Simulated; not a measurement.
With plane-wave PAW PBEsol, Nb3Sn in the A15 (Cr3Si type) structure (Pm-3n) relaxes to a = 5.258 Å. Against the elements it lies at -21 kJ/mol of atoms, with no fitted shifts.

Electronic character: metallic (no gap). Gap from PBEsol with spin–orbit coupling: none (metallic).

An equation-of-state fit gives a bulk modulus of 1760 kbar. The relaxed-ion elastic constants in GPa are C11 = 272, C12 = 129, C44 = 33.7. The elastic constants imply a Debye temperature near 287 K. The highest mode at Γ lies at 209 cm^-1.

Measured, for comparison: a (Å) 5.289 [temperature not stated; as given in arXiv:2406.00817] against 5.258; B₀ (GPa) 165 [0 K or low temperature; 4 K; as given in Z. W. Lu, Barry M. Klein, Physical Review Letters (1997), arXiv:cond-mat/9704251] against 176; K_Hill (GPa) 160 [room temperature; 300 K; as given in Z. W. Lu, Barry M. Klein, Physical Review Letters (1997), arXiv:cond-mat/9704251] against 177. The calculation is for a static lattice.

The PBEsol relaxation kept the symmetry of its start; of distortions, only those at the zone centre were tested. The run is not spin-polarised. As this level gives no gap, shear constants depend on the k-mesh and smearing (Fermi–Dirac, 0.1 eV here). As this level gives no gap, phonon frequencies hold no LO–TO term and depend on the k-mesh and smearing (Fermi–Dirac, 0.1 eV here). The references are the lowest solids computed at this level, not always the standard phases. Scalar-relativistic: spin–orbit coupling is off unless named, which matters more the heavier the elements.

Potentials: the earlier of the program's two PAW sets. The files were generated under PBE; for other functionals the program regenerates the frozen cores, and for LDA and PBEsol the local potential too.
